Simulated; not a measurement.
# CHPSi+ (doublet): correlated methods under varied settings

Aim: run CHPSi+ (doublet) at one geometry under a spread of methods and options, and see what each costs and gives.

Computed with an electronic-structure code, Gaussian basis. Level: the settings change from run to run.

19 further runs of the same task are left out: 10 that didn't finish, 9 set aside as unsound or not needed. Runs told in other sessions of the task aren't counted.

### Step 1. The geometry

The geometry is a PBE0/def2-TZVP stationary point (not a proven minimum) of the parent state, kept for this charge and spin.

4 atoms, charge 1, spin multiplicity 2.

Atoms are counted from 1 here; the program's logs count them from 0.

Bond lengths: C1–Si2 1.772 Å, Si2–P3 2.085 Å, P3–H4 1.428 Å. Angles: C1–Si2–P3 167.5°, Si2–P3–H4 89.6°.

Geometry (Å):

```xyz
4

C     0.0000   -0.0882    2.3892
Si    0.0000    0.1110    0.6286
P     0.0000   -0.1091   -1.4448
H     0.0000    1.3115   -1.5860
```

### Step 2. CCSD/def2-SVP

The input, in.yaml:

```yaml
crystal:
  periodic: [false, false, false]
  atoms:
    - {symbol: C, position_ang: [0.000000, -0.088217, 2.389201]}
    - {symbol: Si, position_ang: [0.000000, 0.111019, 0.628617]}
    - {symbol: P, position_ang: [0.000000, -0.109138, -1.444848]}
    - {symbol: H, position_ang: [0.000000, 1.311548, -1.586020]}
basis:
  gaussian: {orbitals: def2-SVP, fitting: {mean_field: def2-universal-jkfit}}
total_charge: 1
magnetization: {spin_polarized: true, initial_magnetization: 1}
hamiltonian: {xc: {name: B3LYP}}
correlation: {method: ccsd, electrons: valence, diis_vectors: 2}
```

On the command line:

```
$ dft run in.yaml --threads 1 --pin off --events-out ev --progress --plain --max-ram 2393MiB
```

Standard output (excerpt; [...] marks lines left out):

```text
Functional definition: B3LYP
  name "B3LYP"
  cite "Stephens, Devlin, Chabalowski & Frisch, J. Phys. Chem. 98, 11623 (1994) doi:10.1021/j100096a001"
  cite "Becke, Phys. Rev. A 38, 3098 (1988) doi:10.1103/PhysRevA.38.3098"
  cite "Lee, Yang & Parr, Phys. Rev. B 37, 785 (1988) doi:10.1103/PhysRevB.37.785"
  cite "Vosko, Wilk & Nusair, Can. J. Phys. 58, 1200 (1980) doi:10.1139/p80-159"
[...]
349 factors; integrals over basis functions are off by at most 3.9e-1 eV
[...]
mean field -18198.84279623 eV, -668.7951371429 hartree, gradient 3.2e-6 eV, S^2 1.237322; 12 other end points of the search recorded, 0 dependent functions left out
11 core orbitals not correlated: weight in the atoms' cores, before any rotation towards them, 1.000 or more for the frozen orbitals, at most 0.000 for the correlated occupied ones
reference -18159.11862628 eV, -667.3353008229 hartree; 7, 6 occupied and 37, 38 virtual orbitals, 349 factors
second order -8.08538662 eV of doubles, -0.48362030 eV of singles
cycle   1  -8.40174030 eV  change    1.6e-1 eV  update   1.6e-1
[...]
cycle  43  -8.99481805 eV  change    9.6e-7 eV  update   1.5e-5
WARN: the results are in doubt because among natural orbitals full CI differs from the method by -0.194 eV
Total energy: -18168.11344433 eV, -667.6658542894 hartree
In doubt: among natural orbitals full CI differs from the method by -0.194 eV
```

Run time: 20 s. Hardware: 1 thread of Arm Neoverse V1, shared host.

From the report: ⟨S²⟩ of the determinant 1.237 (pure doublet: 0.75); correlation -8.9948 eV; T1 0.020; largest double amplitude 0.12. The orbitals are Kohn-Sham ones, so correlation energy and T1 don't compare with those on Hartree-Fock orbitals. The program marks this result as in doubt; its last lines say why.

### Step 3. MP2 on ROHF/6-31G*

The input, in.yaml:

```yaml
crystal:
  periodic: [false, false, false]
  atoms:
    - {symbol: C, position_ang: [0.000000, -0.088217, 2.389201]}
    - {symbol: Si, position_ang: [0.000000, 0.111019, 0.628617]}
    - {symbol: P, position_ang: [0.000000, -0.109138, -1.444848]}
    - {symbol: H, position_ang: [0.000000, 1.311548, -1.586020]}
basis:
  gaussian: {orbitals: "6-31G*"}
total_charge: 1
magnetization: {spin_polarized: false, initial_magnetization: 1}
correlation: {method: mp2, electrons: valence}
accuracy: high
scf: {lower_state_search: off}
```

Launched as before.

Standard output (excerpt; [...] marks lines left out):

```text
Functional definition: HF
  name "HF"
  cite "Fock, Z. Phys. 61, 126 (1930) doi:10.1007/BF01340294"
  parent pbe
[...]
1031 factors; integrals over basis functions are off by at most 6.4e-9 eV
[...]
mean field -18164.74858178 eV, -667.5421978717 hartree, gradient 2.2e-8 eV, S^2 0.750000; 0 other end points of the search recorded, 0 dependent functions left out
11 core orbitals not correlated: weight in the atoms' cores, before any rotation towards them, 1.000 or more for the frozen orbitals, at most 0.000 for the correlated occupied ones
reference -18164.74858178 eV, -667.5421978717 hartree; 7, 6 occupied and 37, 38 virtual orbitals, 1031 factors
second order -7.12469098 eV of doubles, -0.04764150 eV of singles
Total energy: -18171.92091426 eV, -667.8057762286 hartree
Checks for a lower state left out: stability, starts, cluster_reference, orbital_swaps, neighbouring_geometries, increment
```

Run time: 0.99 s. Hardware: 1 thread of Arm Neoverse V1, shared host.

### Step 4. CCSD on ROHF/6-31G

Changes to in.yaml since step 3:

```diff
@@ -8,7 +8,5 @@
 basis:
-  gaussian: {orbitals: "6-31G*"}
+  gaussian: {orbitals: 6-31G, fitting: {mean_field: def2-universal-jkfit}}
 total_charge: 1
 magnetization: {spin_polarized: false, initial_magnetization: 1}
-correlation: {method: mp2, electrons: valence}
-accuracy: high
-scf: {lower_state_search: off}
+correlation: {method: ccsd, electrons: outside_noble_gas}
```

Same command.

Standard output (excerpt; [...] marks lines left out):

```text
Functional definition: HF
  name "HF"
  cite "Fock, Z. Phys. 61, 126 (1930) doi:10.1007/BF01340294"
  parent pbe
[...]
349 factors; integrals over basis functions are off by at most 8.9e-2 eV
[...]
mean field -18162.57528387 eV, -667.4623306465 hartree, gradient 4.1e-6 eV, S^2 0.750000; 19 other end points of the search recorded, 0 dependent functions left out
[...]
determinant -18162.57528387 eV, -667.4623306465 hartree, with singles and doubles -18168.32717044 eV, -667.6737085793 hartree
determinant -18161.76037620 eV, -667.4323833420 hartree, with singles and doubles -18167.48996893 eV, -667.6429419913 hartree
determinant -18161.70295271 eV, -667.4302730676 hartree, with singles and doubles -18167.54743533 eV, -667.6450538426 hartree
determinant -18161.69129579 eV, -667.4298446838 hartree, with singles and doubles -18167.48852793 eV, -667.6428890353 hartree
[...]
determinant -18161.50305395 eV, -667.4229269238 hartree, with singles and doubles -18167.74406171 eV, -667.6522797286 hartree
determinant -18160.13908423 eV, -667.3728019610 hartree, with singles and doubles -18165.50755819 eV, -667.5700897404 hartree
unrestricted determinant -18163.72216766 eV, -667.5044778484 hartree, S^2 2.3934
11 core orbitals not correlated: weight in the atoms' cores, before any rotation towards them, 1.000 or more for the frozen orbitals, at most 0.000 for the correlated occupied ones
reference -18162.57528387 eV, -667.4623306465 hartree; 7, 6 occupied and 19, 20 virtual orbitals, 349 factors
second order -4.55766254 eV of doubles, -0.01147692 eV of singles
cycle   1  -5.75197349 eV  change   -8.7e-5 eV  update   8.0e-3
[...]
cycle  19  -5.76533704 eV  change    2.0e-6 eV  update   5.4e-6
WARN: the results are in doubt because among natural orbitals full CI differs from the method by -0.151 eV
Total energy: -18168.34062091 eV, -667.6742028749 hartree
In doubt: among natural orbitals full CI differs from the method by -0.151 eV
```

It took 11 s on 1 thread of Arm Neoverse V1, shared host.

From the report: correlation -5.7653 eV; T1 0.060; largest double amplitude 0.21. The program marks this result as in doubt; its last lines say why.

### Step 5. MRCISD+Q(11,7)/STO-3G

Changes to in.yaml since step 4:

```diff
@@ -8,5 +8,5 @@
 basis:
-  gaussian: {orbitals: 6-31G, fitting: {mean_field: def2-universal-jkfit}}
+  gaussian: {orbitals: STO-3G, fitting: {mean_field: def2-universal-jkfit}}
 total_charge: 1
 magnetization: {spin_polarized: false, initial_magnetization: 1}
-correlation: {method: ccsd, electrons: outside_noble_gas}
+correlation: {method: fic_mrcisd_q, electrons: valence, active_space: {window: {electrons: 11, orbitals: 7}, states: [{multiplicity: 2, weights: [1, 0.5, 0.5, 0.5]}], root: 3}}
```

The command is unchanged.

Standard output:

```text
Functional definition: HF
  name "HF"
  cite "Fock, Z. Phys. 61, 126 (1930) doi:10.1007/BF01340294"
  parent pbe
  exchange = exact_x
  correlation = 0
349 factors; integrals over basis functions are off by at most 8.1e-3 eV
mean field evaluation 1: about -17958.9094 eV, gradient 1.3e1 eV
mean field evaluation 2: about -17959.7494 eV, gradient 7.6e0 eV
mean field evaluation 4: about -17960.3404 eV, gradient 1.9e0 eV
mean field evaluation 8: about -17960.3987 eV, gradient 1.5e-3 eV
mean field evaluation 16: about -17959.5037 eV, gradient 7.3e-7 eV
mean field evaluation 32: about -17959.2562 eV, gradient 2.6e0 eV
mean field evaluation 64: about -17956.3116 eV, gradient 7.5e0 eV
mean field evaluation 96: about -17959.5027 eV, gradient 3.3e-1 eV
mean field -17960.39866497 eV, -660.0324769421 hartree, gradient 1.1e-6 eV, S^2 0.750000; 14 other end points of the search recorded, 0 dependent functions left out
reference -17960.39866497 eV, -660.0324769421 hartree; 18, 17 occupied and 6, 7 virtual orbitals, 349 factors
state -17961.60035643 eV, -660.0766382888 hartree
state -17960.10644373 eV, -660.0217380099 hartree
state -17959.83564371 eV, -660.0117862925 hartree
state -17959.81547487 eV, -660.0110451013 hartree
contracted CI cycle   1: correlation 0.00000000 eV, 0.0000000000 hartree, residual 1.12e1 eV
contracted CI cycle   2: correlation -3.47013493 eV, -0.1275251064 hartree, residual 2.93e0 eV
contracted CI cycle   3: correlation -3.73842623 eV, -0.1373846298 hartree, residual 1.11e0 eV
contracted CI cycle   4: correlation -3.77737295 eV, -0.1388158955 hartree, residual 5.16e-1 eV
contracted CI cycle   5: correlation -3.78563830 eV, -0.1391196413 hartree, residual 2.18e-1 eV
contracted CI cycle   6: correlation -3.78714089 eV, -0.1391748606 hartree, residual 1.00e-1 eV
contracted CI cycle   7: correlation -3.78743929 eV, -0.1391858267 hartree, residual 4.54e-2 eV
contracted CI cycle   8: correlation -3.78750248 eV, -0.1391881490 hartree, residual 1.94e-2 eV
contracted CI cycle   9: correlation -3.78751423 eV, -0.1391885808 hartree, residual 8.43e-3 eV
contracted CI cycle  10: correlation -3.78751629 eV, -0.1391886565 hartree, residual 3.95e-3 eV
contracted CI cycle  11: correlation -3.78751668 eV, -0.1391886707 hartree, residual 1.87e-3 eV
contracted CI cycle  12: correlation -3.78751678 eV, -0.1391886744 hartree, residual 7.83e-4 eV
state -17961.60035643 eV, -660.0766382888 hartree; corrected -17965.93383138 eV, -660.2358905557 hartree
contracted CI cycle   1: correlation 0.00000000 eV, 0.0000000000 hartree, residual 1.19e1 eV
contracted CI cycle   2: correlation -3.82057082 eV, -0.1404033881 hartree, residual 3.49e0 eV
contracted CI cycle   3: correlation -4.29486740 eV, -0.1578334659 hartree, residual 1.53e0 eV
contracted CI cycle   4: correlation -4.38874006 eV, -0.1612832225 hartree, residual 8.24e-1 eV
contracted CI cycle   5: correlation -4.41300825 eV, -0.1621750619 hartree, residual 4.00e-1 eV
contracted CI cycle   6: correlation -4.41838405 eV, -0.1623726191 hartree, residual 1.91e-1 eV
contracted CI cycle   7: correlation -4.41958483 eV, -0.1624167468 hartree, residual 8.91e-2 eV
contracted CI cycle   8: correlation -4.41982617 eV, -0.1624256159 hartree, residual 4.60e-2 eV
contracted CI cycle   9: correlation -4.41988852 eV, -0.1624279072 hartree, residual 2.15e-2 eV
contracted CI cycle  10: correlation -4.41990231 eV, -0.1624284140 hartree, residual 8.63e-3 eV
contracted CI cycle  11: correlation -4.41990452 eV, -0.1624284952 hartree, residual 3.63e-3 eV
contracted CI cycle  12: correlation -4.41990489 eV, -0.1624285089 hartree, residual 1.52e-3 eV
contracted CI cycle  13: correlation -4.41990496 eV, -0.1624285115 hartree, residual 5.75e-4 eV
state -17960.10644373 eV, -660.0217380099 hartree; corrected -17965.47296658 eV, -660.2189540868 hartree
contracted CI cycle   1: correlation 0.00000000 eV, 0.0000000000 hartree, residual 1.10e1 eV
contracted CI cycle   2: correlation -3.52314438 eV, -0.1294731679 hartree, residual 2.90e0 eV
contracted CI cycle   3: correlation -3.82724688 eV, -0.1406487286 hartree, residual 1.20e0 eV
contracted CI cycle   4: correlation -3.88663771 eV, -0.1428313014 hartree, residual 7.17e-1 eV
contracted CI cycle   5: correlation -3.90481312 eV, -0.1434992353 hartree, residual 3.81e-1 eV
contracted CI cycle   6: correlation -3.91067027 eV, -0.1437144817 hartree, residual 1.99e-1 eV
contracted CI cycle   7: correlation -3.91197477 eV, -0.1437624210 hartree, residual 9.37e-2 eV
contracted CI cycle   8: correlation -3.91229650 eV, -0.1437742444 hartree, residual 4.27e-2 eV
contracted CI cycle   9: correlation -3.91235506 eV, -0.1437763965 hartree, residual 2.19e-2 eV
contracted CI cycle  10: correlation -3.91236785 eV, -0.1437768665 hartree, residual 9.52e-3 eV
contracted CI cycle  11: correlation -3.91237061 eV, -0.1437769680 hartree, residual 3.81e-3 eV
contracted CI cycle  12: correlation -3.91237106 eV, -0.1437769846 hartree, residual 1.55e-3 eV
contracted CI cycle  13: correlation -3.91237114 eV, -0.1437769876 hartree, residual 6.80e-4 eV
state -17959.83564371 eV, -660.0117862925 hartree; corrected -17964.43486352 eV, -660.1808045031 hartree
contracted CI cycle   1: correlation 0.00000000 eV, 0.0000000000 hartree, residual 1.17e1 eV
contracted CI cycle   2: correlation -3.74290625 eV, -0.1375492676 hartree, residual 3.75e0 eV
contracted CI cycle   3: correlation -4.19671094 eV, -0.1542262825 hartree, residual 1.47e0 eV
contracted CI cycle   4: correlation -4.27469763 eV, -0.1570922404 hartree, residual 6.45e-1 eV
contracted CI cycle   5: correlation -4.28777510 eV, -0.1575728286 hartree, residual 2.83e-1 eV
contracted CI cycle   6: correlation -4.29014557 eV, -0.1576599417 hartree, residual 1.29e-1 eV
contracted CI cycle   7: correlation -4.29060701 eV, -0.1576768994 hartree, residual 5.97e-2 eV
contracted CI cycle   8: correlation -4.29069848 eV, -0.1576802608 hartree, residual 2.89e-2 eV
contracted CI cycle   9: correlation -4.29072090 eV, -0.1576810848 hartree, residual 1.35e-2 eV
contracted CI cycle  10: correlation -4.29072610 eV, -0.1576812758 hartree, residual 5.46e-3 eV
contracted CI cycle  11: correlation -4.29072697 eV, -0.1576813077 hartree, residual 2.29e-3 eV
contracted CI cycle  12: correlation -4.29072713 eV, -0.1576813135 hartree, residual 9.86e-4 eV
contracted CI cycle  13: correlation -4.29072716 eV, -0.1576813146 hartree, residual 4.54e-4 eV
state -17959.81547487 eV, -660.0110451013 hartree; corrected -17964.92495836 eV, -660.1988151563 hartree
Total energy: -17964.92495836 eV, -660.1988151563 hartree
```

Run time: 5.5 s. Hardware: 1 thread of Arm Neoverse V1, shared host.


[end of part 1 of 2]
